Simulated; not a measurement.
# SiH₃ (doublet): wB97M-V, B2PLYP, RPA-PBE over vertical spin and charge gaps and displaced geometries, cc-pVDZ

Aim: run SiH₃ (doublet) with these functionals over vertical spin and charge gaps and displaced geometries, and hold them against the top wave-function level at the same points.

The runs use an electronic-structure code, Gaussian basis; cc-pVDZ, all electrons in the functionals, frozen cores in the correlation of double hybrids and RPA.

The runs, in order: wB97M-V, B2PLYP, RPA-PBE, at charge 0, doublet; charge 0, quartet; charge 1, singlet; charge 1, triplet; displaced geometry v1; displaced geometry v2 (not every functional at every point).

17 further runs of the same task are left out: 2 for a known fault of the program, 6 that didn't finish, 9 set aside as unsound or not needed.

## (1) What is computed

The geometry is a PBE0/def2-TZVP stationary point (not a proven minimum).

4 atoms, charge 0, spin multiplicity 2.

Atoms are counted from 1 here; the program's logs count them from 0.

Bond lengths: Si1–H2 1.486 Å, Si1–H3 1.486 Å, Si1–H4 1.486 Å. Angles: H2–Si1–H3 111.3°, H2–Si1–H4 111.3°, H3–Si1–H4 111.3°.

No dispersion term is added; wB97M-V holds VV10 nonlocal correlation.

The geometry shown and the zero of energy belong to the point charge 0, doublet. The yardstick, UCCSDT(Q), and other wave-function levels (R restricted, U unrestricted, valence and pair active spaces) come from earlier runs.

## (2) wB97M-V, charge 0, doublet

Input file in.yaml:

```yaml
crystal:
  periodic: [false, false, false]
  atoms:
    - {symbol: Si, position_ang: [0.000090, -0.000062, -0.043737]}
    - {symbol: H, position_ang: [1.415348, 0.014593, 0.409118]}
    - {symbol: H, position_ang: [-0.721058, 1.220018, 0.403029]}
    - {symbol: H, position_ang: [-0.696788, -1.232882, 0.406559]}
basis:
  gaussian: {orbitals: cc-pVDZ}
magnetization: {spin_polarized: true, initial_magnetization: 1}
hamiltonian: {xc: {name: wB97M-V}}
output: {forces: true, orbitals: {seedname: orbitals}}
```

Started as:

```console
$ dft run in.yaml --threads 1 --pin off --events-out ev --progress --plain --max-ram 2393MiB
```

Standard output (excerpt; [...] marks lines left out):

```text
Functional definition: wB97M-V
  name "wB97M-V"
  cite "Mardirossian & Head-Gordon, J. Chem. Phys. 144, 214110 (2016) doi:10.1063/1.4952647"
  cite "Becke, J. Chem. Phys. 107, 8554 (1997) doi:10.1063/1.475007"
  cite "Vydrov & Van Voorhis, J. Chem. Phys. 133, 244103 (2010) doi:10.1063/1.3521275"
  # Of w^i u^j: cxij and so on, Table III.
[...]
  gx(w, u) = 1 - cx + cx01*u + cx10*w
  gss(w, u) = css00 + css04*u^4 + css10*w + css20*w^2 + css43*w^4*u^3
  gos(w, u) = cos00 + cos10*w + (cos20 + cos21*u)*w^2 + (cos60 + cos61*u)*w^6
[...]
      + integral(e_c_pw_mod_opposite_spin*gos(b97_w_opposite, b97_u_opposite)) + vv10(b, c)
311 factors; integrals over basis functions are off by at most 1.1e-3 eV
123 factors; integrals over basis functions are off by at most 9.7e-6 eV
[...]
mean field -7923.49159135 eV, -291.1829452466 hartree, gradient 4.2e-5 eV, S^2 0.750916; 0 other end points of the search recorded, 0 dependent functions left out
[...]
reference -7923.49162289 eV, -291.1829464055 hartree; 9, 8 occupied and 24, 25 virtual orbitals, 311 factors
Total energy: -7923.49162289 eV, -291.1829464055 hartree
Atom 0 at     0.000090    -0.000062    -0.043737 Å, force     0.000196    -0.000148    -0.103937 eV/Å
Atom 1 at     1.415348     0.014593     0.409118 Å, force     0.093992     0.000980     0.034840 eV/Å
Atom 2 at    -0.721058     1.220018     0.403029 Å, force    -0.047900     0.081088     0.034431 eV/Å
Atom 3 at    -0.696788    -1.232882     0.406559 Å, force    -0.046287    -0.081920     0.034665 eV/Å
Dipole moment:     0.000054    -0.000038    -0.026504 e Å
```

Run time: 3.5 s. Hardware: 1 thread of Arm Neoverse V1, shared host.

From the report: ⟨S²⟩ of the determinant 0.751 (pure doublet: 0.75).

## (3) wB97M-V, charge 0, quartet

in.yaml: that of step 2 with these lines changed.

```diff
@@ -9,3 +9,3 @@
   gaussian: {orbitals: cc-pVDZ}
-magnetization: {spin_polarized: true, initial_magnetization: 1}
+magnetization: {spin_polarized: true, initial_magnetization: 3}
 hamiltonian: {xc: {name: wB97M-V}}
```

The command is unchanged.

Standard output (excerpt; [...] marks lines left out):

```text
Functional definition: wB97M-V
  name "wB97M-V"
  cite "Mardirossian & Head-Gordon, J. Chem. Phys. 144, 214110 (2016) doi:10.1063/1.4952647"
  cite "Becke, J. Chem. Phys. 107, 8554 (1997) doi:10.1063/1.475007"
  cite "Vydrov & Van Voorhis, J. Chem. Phys. 133, 244103 (2010) doi:10.1063/1.3521275"
  # Of w^i u^j: cxij and so on, Table III.
[...]
  gx(w, u) = 1 - cx + cx01*u + cx10*w
  gss(w, u) = css00 + css04*u^4 + css10*w + css20*w^2 + css43*w^4*u^3
  gos(w, u) = cos00 + cos10*w + (cos20 + cos21*u)*w^2 + (cos60 + cos61*u)*w^6
[...]
      + integral(e_c_pw_mod_opposite_spin*gos(b97_w_opposite, b97_u_opposite)) + vv10(b, c)
311 factors; integrals over basis functions are off by at most 1.1e-3 eV
123 factors; integrals over basis functions are off by at most 9.7e-6 eV
[...]
a density is far from that of the atoms, so the factors are made again for it
334 factors; integrals over basis functions are off by at most 1.1e-3 eV
126 factors; integrals over basis functions are off by at most 9.7e-6 eV
mean field -7914.68298607 eV, -290.8592349734 hartree, gradient 5.9e-6 eV, S^2 3.751608; 0 other end points of the search recorded, 0 dependent functions left out
[...]
reference -7914.68301730 eV, -290.8592361208 hartree; 10, 7 occupied and 23, 26 virtual orbitals, 334 factors
Total energy: -7914.68301730 eV, -290.8592361208 hartree
Atom 0 at     0.000090    -0.000062    -0.043737 Å, force    -7.802316    -0.081181    -2.766513 eV/Å
Atom 1 at     1.415348     0.014593     0.409118 Å, force     7.717555     0.080084     2.586510 eV/Å
Atom 2 at    -0.721058     1.220018     0.403029 Å, force     0.035652     0.680508     0.089023 eV/Å
Atom 3 at    -0.696788    -1.232882     0.406559 Å, force     0.049108    -0.679410     0.090980 eV/Å
Dipole moment:     0.215365     0.002265     0.092908 e Å
```

Run time: 12 s. Hardware: 1 thread of Arm Neoverse V1, shared host.

From the report: ⟨S²⟩ of the determinant 3.752 (pure quartet: 3.75).

From charge 0, doublet: +849.9 kJ/mol.

## (4) wB97M-V, charge 1, singlet

in.yaml: that of step 3 with these lines changed.

```diff
@@ -9,3 +9,3 @@
   gaussian: {orbitals: cc-pVDZ}
-magnetization: {spin_polarized: true, initial_magnetization: 3}
+total_charge: 1
 hamiltonian: {xc: {name: wB97M-V}}
```

Same command.

Standard output (excerpt; [...] marks lines left out):

```text
Functional definition: wB97M-V
  name "wB97M-V"
  cite "Mardirossian & Head-Gordon, J. Chem. Phys. 144, 214110 (2016) doi:10.1063/1.4952647"
  cite "Becke, J. Chem. Phys. 107, 8554 (1997) doi:10.1063/1.475007"
  cite "Vydrov & Van Voorhis, J. Chem. Phys. 133, 244103 (2010) doi:10.1063/1.3521275"
  # Of w^i u^j: cxij and so on, Table III.
[...]
  gx(w, u) = 1 - cx + cx01*u + cx10*w
  gss(w, u) = css00 + css04*u^4 + css10*w + css20*w^2 + css43*w^4*u^3
  gos(w, u) = cos00 + cos10*w + (cos20 + cos21*u)*w^2 + (cos60 + cos61*u)*w^6
[...]
      + integral(e_c_pw_mod_opposite_spin*gos(b97_w_opposite, b97_u_opposite)) + vv10(b, c)
311 factors; integrals over basis functions are off by at most 1.1e-3 eV
123 factors; integrals over basis functions are off by at most 9.7e-6 eV
[...]
mean field -7914.83125671 eV, -290.8646838187 hartree, gradient 1.1e-5 eV, S^2 0.000000; 0 other end points of the search recorded, 0 dependent functions left out
[...]
reference -7914.83128931 eV, -290.8646850167 hartree; 8, 8 occupied and 25, 25 virtual orbitals, 311 factors
Total energy: -7914.83128931 eV, -290.8646850167 hartree
Atom 0 at     0.000090    -0.000062    -0.043737 Å, force    -0.006413     0.004445     3.133073 eV/Å
Atom 1 at     1.415348     0.014593     0.409118 Å, force     0.271433     0.001184    -1.043812 eV/Å
Atom 2 at    -0.721058     1.220018     0.403029 Å, force    -0.134818     0.230418    -1.044966 eV/Å
Atom 3 at    -0.696788    -1.232882     0.406559 Å, force    -0.130202    -0.236047    -1.044295 eV/Å
Dipole moment:     0.000454    -0.000313    -0.220890 e Å
```

Run time: 1.8 s. Hardware: 1 thread of Arm Neoverse V1, shared host.

From charge 0, doublet: +835.6 kJ/mol.

## (5) wB97M-V, charge 1, triplet

in.yaml: that of step 4 with these lines changed.

```diff
@@ -10,2 +10,3 @@
 total_charge: 1
+magnetization: {spin_polarized: true, initial_magnetization: 2}
 hamiltonian: {xc: {name: wB97M-V}}
```

Same command.

Standard output (excerpt; [...] marks lines left out):

```text
Functional definition: wB97M-V
  name "wB97M-V"
  cite "Mardirossian & Head-Gordon, J. Chem. Phys. 144, 214110 (2016) doi:10.1063/1.4952647"
  cite "Becke, J. Chem. Phys. 107, 8554 (1997) doi:10.1063/1.475007"
  cite "Vydrov & Van Voorhis, J. Chem. Phys. 133, 244103 (2010) doi:10.1063/1.3521275"
  # Of w^i u^j: cxij and so on, Table III.
[...]
  gx(w, u) = 1 - cx + cx01*u + cx10*w
  gss(w, u) = css00 + css04*u^4 + css10*w + css20*w^2 + css43*w^4*u^3
  gos(w, u) = cos00 + cos10*w + (cos20 + cos21*u)*w^2 + (cos60 + cos61*u)*w^6
[...]
      + integral(e_c_pw_mod_opposite_spin*gos(b97_w_opposite, b97_u_opposite)) + vv10(b, c)
311 factors; integrals over basis functions are off by at most 1.1e-3 eV
123 factors; integrals over basis functions are off by at most 9.7e-6 eV
[...]
mean field -7910.83678248 eV, -290.7178895985 hartree, gradient 2.9e-6 eV, S^2 2.003831; 3 other end points of the search recorded, 0 dependent functions left out
[...]
reference -7910.83681356 eV, -290.7178907405 hartree; 9, 7 occupied and 24, 26 virtual orbitals, 311 factors
WARN: the results are in doubt because the forces break the atoms' symmetry
Total energy: -7910.83681356 eV, -290.7178907405 hartree
Atom 0 at     0.000090    -0.000062    -0.043737 Å, force     1.888655    -3.191793    -2.651696 eV/Å
Atom 1 at     1.415348     0.014593     0.409118 Å, force     0.544509     0.996356     0.494211 eV/Å
Atom 2 at    -0.721058     1.220018     0.403029 Å, force    -1.296703     2.191947     1.665217 eV/Å
Atom 3 at    -0.696788    -1.232882     0.406559 Å, force    -1.136461     0.003490     0.492268 eV/Å
Dipole moment:    -0.112440     0.190049     0.143228 e Å
In doubt: the forces break the atoms' symmetry
```

Run time: 9.5 s. Hardware: 1 thread of Arm Neoverse V1, shared host.

From the report: ⟨S²⟩ of the determinant 2.004 (pure triplet: 2.00). Mind the lines of doubt at the end of the log.

From charge 0, doublet: +1221.0 kJ/mol.

## (6) wB97M-V, displaced geometry v1

Input file in.yaml:

```yaml
crystal:
  periodic: [false, false, false]
  atoms:
    - {symbol: Si, position_ang: [0.000393, -0.000301, -0.040857]}
    - {symbol: H, position_ang: [1.414817, -0.001789, 0.400844]}
    - {symbol: H, position_ang: [-0.673625, 1.262946, 0.352142]}
    - {symbol: H, position_ang: [-0.752131, -1.252768, 0.385475]}
basis:
  gaussian: {orbitals: cc-pVDZ}
magnetization: {spin_polarized: true, initial_magnetization: 1}
hamiltonian: {xc: {name: wB97M-V}}
output: {forces: true, orbitals: {seedname: orbitals}}
```

The command is unchanged.

Standard output (excerpt; [...] marks lines left out):

```text
Functional definition: wB97M-V
  name "wB97M-V"
  cite "Mardirossian & Head-Gordon, J. Chem. Phys. 144, 214110 (2016) doi:10.1063/1.4952647"
  cite "Becke, J. Chem. Phys. 107, 8554 (1997) doi:10.1063/1.475007"
  cite "Vydrov & Van Voorhis, J. Chem. Phys. 133, 244103 (2010) doi:10.1063/1.3521275"
  # Of w^i u^j: cxij and so on, Table III.
[...]
  gx(w, u) = 1 - cx + cx01*u + cx10*w
  gss(w, u) = css00 + css04*u^4 + css10*w + css20*w^2 + css43*w^4*u^3
  gos(w, u) = cos00 + cos10*w + (cos20 + cos21*u)*w^2 + (cos60 + cos61*u)*w^6
[...]
      + integral(e_c_pw_mod_opposite_spin*gos(b97_w_opposite, b97_u_opposite)) + vv10(b, c)
311 factors; integrals over basis functions are off by at most 1.1e-3 eV
123 factors; integrals over basis functions are off by at most 1.1e-5 eV
[...]
mean field -7923.47679898 eV, -291.1824016371 hartree, gradient 7.7e-5 eV, S^2 0.750967; 0 other end points of the search recorded, 0 dependent functions left out
[...]
reference -7923.47683057 eV, -291.1824027978 hartree; 9, 8 occupied and 24, 25 virtual orbitals, 311 factors
Total energy: -7923.47683057 eV, -291.1824027978 hartree
Atom 0 at     0.000393    -0.000301    -0.040857 Å, force    -0.282441    -0.449161    -0.130949 eV/Å
Atom 1 at     1.414817    -0.001789     0.400844 Å, force     0.133477    -0.060679     0.100424 eV/Å
Atom 2 at    -0.673625     1.262946     0.352142 Å, force    -0.111493     0.028502     0.090628 eV/Å
Atom 3 at    -0.752131    -1.252768     0.385475 Å, force     0.260457     0.481338    -0.060103 eV/Å
Dipole moment:     0.000176     0.003065    -0.014127 e Å
```

Run time: 3.5 s. Hardware: 1 thread of Arm Neoverse V1, shared host.

From the report: ⟨S²⟩ of the determinant 0.751 (pure doublet: 0.75).

From charge 0, doublet: +1.4 kJ/mol.

## (7) wB97M-V, displaced geometry v2

Input file in.yaml:

```yaml
crystal:
  periodic: [false, false, false]
  atoms:
    - {symbol: Si, position_ang: [0.008458, 0.003016, -0.044924]}
    - {symbol: H, position_ang: [1.258842, 0.026045, 0.419525]}
    - {symbol: H, position_ang: [-0.800944, 1.199046, 0.405255]}
    - {symbol: H, position_ang: [-0.693565, -1.309124, 0.426999]}
basis:
  gaussian: {orbitals: cc-pVDZ}
magnetization: {spin_polarized: true, initial_magnetization: 1}
hamiltonian: {xc: {name: wB97M-V}}
output: {orbitals: {seedname: orbitals}}
```

Same command.

Standard output (excerpt; [...] marks lines left out):

```text
Functional definition: wB97M-V
  name "wB97M-V"
  cite "Mardirossian & Head-Gordon, J. Chem. Phys. 144, 214110 (2016) doi:10.1063/1.4952647"
  cite "Becke, J. Chem. Phys. 107, 8554 (1997) doi:10.1063/1.475007"
  cite "Vydrov & Van Voorhis, J. Chem. Phys. 133, 244103 (2010) doi:10.1063/1.3521275"
  # Of w^i u^j: cxij and so on, Table III.
[...]
  gx(w, u) = 1 - cx + cx01*u + cx10*w
  gss(w, u) = css00 + css04*u^4 + css10*w + css20*w^2 + css43*w^4*u^3
  gos(w, u) = cos00 + cos10*w + (cos20 + cos21*u)*w^2 + (cos60 + cos61*u)*w^6
[...]
      + integral(e_c_pw_mod_opposite_spin*gos(b97_w_opposite, b97_u_opposite)) + vv10(b, c)
312 factors; integrals over basis functions are off by at most 1.1e-3 eV
123 factors; integrals over basis functions are off by at most 5.3e-6 eV
[...]
mean field -7923.16952032 eV, -291.1711093547 hartree, gradient 1.0e-5 eV, S^2 0.750911; 0 other end points of the search recorded, 0 dependent functions left out
reference -7923.16955173 eV, -291.1711105090 hartree; 9, 8 occupied and 24, 25 virtual orbitals, 312 factors
Total energy: -7923.16955173 eV, -291.1711105090 hartree
```

Run time: 3.2 s. Hardware: 1 thread of Arm Neoverse V1, shared host.

From the report: ⟨S²⟩ of the determinant 0.751 (pure doublet: 0.75).

From charge 0, doublet: +31.1 kJ/mol.

## (8) B2PLYP, charge 0, doublet

Input file in.yaml:

```yaml
crystal:
  periodic: [false, false, false]
  atoms:
    - {symbol: Si, position_ang: [0.000090, -0.000062, -0.043737]}
    - {symbol: H, position_ang: [1.415348, 0.014593, 0.409118]}
    - {symbol: H, position_ang: [-0.721058, 1.220018, 0.403029]}
    - {symbol: H, position_ang: [-0.696788, -1.232882, 0.406559]}
basis:
  gaussian: {orbitals: cc-pVDZ}
magnetization: {spin_polarized: true, initial_magnetization: 1}
hamiltonian: {xc: {name: B2PLYP}}
correlation: {electrons: outside_noble_gas}
```

The command is unchanged.

Standard output (excerpt; [...] marks lines left out):

```text
Functional definition: B2PLYP
  name "B2PLYP"
  cite "Grimme, J. Chem. Phys. 124, 034108 (2006) doi:10.1063/1.2148954"
  cite "Becke, Phys. Rev. A 38, 3098 (1988) doi:10.1103/PhysRevA.38.3098"
  cite "Lee, Yang & Parr, Phys. Rev. B 37, 785 (1988) doi:10.1103/PhysRevB.37.785"
[...]
311 factors; integrals over basis functions are off by at most 1.1e-3 eV
[...]
mean field -7920.07915302 eV, -291.0575404510 hartree, gradient 1.2e-6 eV, S^2 0.752344; 0 other end points of the search recorded, 0 dependent functions left out
5 core orbitals not correlated: weight in the atoms' cores, before any rotation towards them, 1.000 or more for the frozen orbitals, at most 0.000 for the correlated occupied ones
reference -7920.07927741 eV, -291.0575450224 hartree; 4, 3 occupied and 24, 25 virtual orbitals, 311 factors
second order -3.20629967 eV of doubles, -0.00000000 eV of singles
Total energy: -7920.94497832 eV, -291.0893589440 hartree
```

It took 0.72 s on 1 thread of Arm Neoverse V1, shared host.

From the report: ⟨S²⟩ of the determinant 0.752 (pure doublet: 0.75).

## (9) B2PLYP, charge 0, quartet

in.yaml: that of step 8 with these lines changed.

```diff
@@ -9,3 +9,3 @@
   gaussian: {orbitals: cc-pVDZ}
-magnetization: {spin_polarized: true, initial_magnetization: 1}
+magnetization: {spin_polarized: true, initial_magnetization: 3}
 hamiltonian: {xc: {name: B2PLYP}}
```

Same command.

Standard output (excerpt; [...] marks lines left out):

```text
Functional definition: B2PLYP
  name "B2PLYP"
  cite "Grimme, J. Chem. Phys. 124, 034108 (2006) doi:10.1063/1.2148954"
  cite "Becke, Phys. Rev. A 38, 3098 (1988) doi:10.1103/PhysRevA.38.3098"
  cite "Lee, Yang & Parr, Phys. Rev. B 37, 785 (1988) doi:10.1103/PhysRevB.37.785"
[...]
311 factors; integrals over basis functions are off by at most 1.1e-3 eV
[...]
a density is far from that of the atoms, so the factors are made again for it
335 factors; integrals over basis functions are off by at most 1.1e-3 eV
[...]
mean field -7911.34431057 eV, -290.7365409115 hartree, gradient 1.9e-6 eV, S^2 3.754245; 9 other end points of the search recorded, 0 dependent functions left out
5 core orbitals not correlated: weight in the atoms' cores, before any rotation towards them, 1.000 or more for the frozen orbitals, at most 0.000 for the correlated occupied ones
reference -7911.34443168 eV, -290.7365453622 hartree; 5, 2 occupied and 23, 26 virtual orbitals, 335 factors
second order -3.05266825 eV of doubles, -0.00000000 eV of singles
Total energy: -7912.16865210 eV, -290.7668349042 hartree
```

Wall time 4.6 s (1 thread of Arm Neoverse V1, shared host).

From the report: ⟨S²⟩ of the determinant 3.754 (pure quartet: 3.75).

From charge 0, doublet: +846.8 kJ/mol.

## (10) B2PLYP, charge 1, singlet

in.yaml: that of step 9 with these lines changed.

```diff
@@ -9,3 +9,3 @@
   gaussian: {orbitals: cc-pVDZ}
-magnetization: {spin_polarized: true, initial_magnetization: 3}
+total_charge: 1
 hamiltonian: {xc: {name: B2PLYP}}
```

The command is unchanged.

Standard output (excerpt; [...] marks lines left out):

```text
Functional definition: B2PLYP
  name "B2PLYP"
  cite "Grimme, J. Chem. Phys. 124, 034108 (2006) doi:10.1063/1.2148954"
  cite "Becke, Phys. Rev. A 38, 3098 (1988) doi:10.1103/PhysRevA.38.3098"
  cite "Lee, Yang & Parr, Phys. Rev. B 37, 785 (1988) doi:10.1103/PhysRevB.37.785"
[...]
311 factors; integrals over basis functions are off by at most 1.1e-3 eV
[...]
mean field -7911.40844564 eV, -290.7388978319 hartree, gradient 2.8e-6 eV, S^2 0.000000; 0 other end points of the search recorded, 0 dependent functions left out
5 core orbitals not correlated: weight in the atoms' cores, before any rotation towards them, 1.000 or more for the frozen orbitals, at most 0.000 for the correlated occupied ones
reference -7911.40856039 eV, -290.7389020489 hartree; 3, 3 occupied and 25, 25 virtual orbitals, 311 factors
second order -2.93915703 eV of doubles, -0.00000000 eV of singles
Total energy: -7912.20213279 eV, -290.7680652967 hartree
```

It took 0.54 s on 1 thread of Arm Neoverse V1, shared host.

From charge 0, doublet: +843.6 kJ/mol.

## (11) B2PLYP, charge 1, triplet

in.yaml: that of step 10 with these lines changed.

```diff
@@ -10,2 +10,3 @@
 total_charge: 1
+magnetization: {spin_polarized: true, initial_magnetization: 2}
 hamiltonian: {xc: {name: B2PLYP}}
```

Launched as before.

Standard output (excerpt; [...] marks lines left out):

```text
Functional definition: B2PLYP
  name "B2PLYP"
  cite "Grimme, J. Chem. Phys. 124, 034108 (2006) doi:10.1063/1.2148954"
  cite "Becke, Phys. Rev. A 38, 3098 (1988) doi:10.1103/PhysRevA.38.3098"
  cite "Lee, Yang & Parr, Phys. Rev. B 37, 785 (1988) doi:10.1103/PhysRevB.37.785"
[...]
311 factors; integrals over basis functions are off by at most 1.1e-3 eV
[...]
mean field -7907.66630083 eV, -290.6013765467 hartree, gradient 6.3e-6 eV, S^2 2.021405; 2 other end points of the search recorded, 0 dependent functions left out
5 core orbitals not correlated: weight in the atoms' cores, before any rotation towards them, 1.000 or more for the frozen orbitals, at most 0.000 for the correlated occupied ones
reference -7907.66641660 eV, -290.6013808012 hartree; 4, 2 occupied and 24, 26 virtual orbitals, 311 factors
second order -2.62196796 eV of doubles, -0.00000000 eV of singles
Total energy: -7908.37434795 eV, -290.6273967984 hartree
```

Wall time 1.8 s (1 thread of Arm Neoverse V1, shared host).

From the report: ⟨S²⟩ of the determinant 2.021 (pure triplet: 2.00).

From charge 0, doublet: +1212.9 kJ/mol.

## (12) B2PLYP, displaced geometry v1

Input file in.yaml:

```yaml
crystal:
  periodic: [false, false, false]
  atoms:
    - {symbol: Si, position_ang: [0.000393, -0.000301, -0.040857]}
    - {symbol: H, position_ang: [1.414817, -0.001789, 0.400844]}
    - {symbol: H, position_ang: [-0.673625, 1.262946, 0.352142]}
    - {symbol: H, position_ang: [-0.752131, -1.252768, 0.385475]}
basis:
  gaussian: {orbitals: cc-pVDZ}
magnetization: {spin_polarized: true, initial_magnetization: 1}
hamiltonian: {xc: {name: B2PLYP}}
correlation: {electrons: outside_noble_gas}
```

The command is unchanged.

Standard output (excerpt; [...] marks lines left out):

```text
Functional definition: B2PLYP
  name "B2PLYP"
  cite "Grimme, J. Chem. Phys. 124, 034108 (2006) doi:10.1063/1.2148954"
  cite "Becke, Phys. Rev. A 38, 3098 (1988) doi:10.1103/PhysRevA.38.3098"
  cite "Lee, Yang & Parr, Phys. Rev. B 37, 785 (1988) doi:10.1103/PhysRevB.37.785"
[...]
311 factors; integrals over basis functions are off by at most 1.1e-3 eV
[...]
mean field -7920.06221126 eV, -291.0569178527 hartree, gradient 8.1e-6 eV, S^2 0.752518; 0 other end points of the search recorded, 0 dependent functions left out
5 core orbitals not correlated: weight in the atoms' cores, before any rotation towards them, 1.000 or more for the frozen orbitals, at most 0.000 for the correlated occupied ones
reference -7920.06233595 eV, -291.0569224352 hartree; 4, 3 occupied and 24, 25 virtual orbitals, 311 factors
second order -3.21371079 eV of doubles, -0.00000000 eV of singles
Total energy: -7920.93003787 eV, -291.0888098924 hartree
```

Wall time 0.72 s (1 thread of Arm Neoverse V1, shared host).

From the report: ⟨S²⟩ of the determinant 0.753 (pure doublet: 0.75).

From charge 0, doublet: +1.4 kJ/mol.

[end of part 1 of 2]
